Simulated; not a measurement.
We consider rock-salt SrTe, described by PBE+SOC (PAW).

Run with plane-wave cutoff 520 eV, 10×10×10 k mesh, Fermi–Dirac smearing 0.01 eV, PAW data made under PBE.

Computed at the level's own relaxed cell.

Give the computed pressure derivative B′ of the bulk modulus, band gap, lattice parameter a, Γ–Γ gap and volume per atom.


* **pressure derivative B′ of the bulk modulus**: 4.2
* **band gap**: 1.51 eV (indirect)
* **lattice parameter a**: 6.719 Å
* **Γ–Γ gap**: 2.48 eV
* **volume per atom**: 37.91 Å³/atom

Measured, for comparison: lattice constant a 6.659 Å (temperature not stated, not corrected to a static lattice, our sources range from 6.640 to 6.659; as tabulated in Roshan et al. (2021), arXiv:2110.13857); equilibrium volume per atom 36.91 Å³/atom (temperature not stated, not corrected to a static lattice; as tabulated in Roshan et al. (2021), arXiv:2110.13857). Computed (rounded) less measured: lattice constant a +0.9 % (+0.9 % to +1.2 % over the range), equilibrium volume per atom +2.7 %.

The computed numbers hold no vibrational or temperature effects.
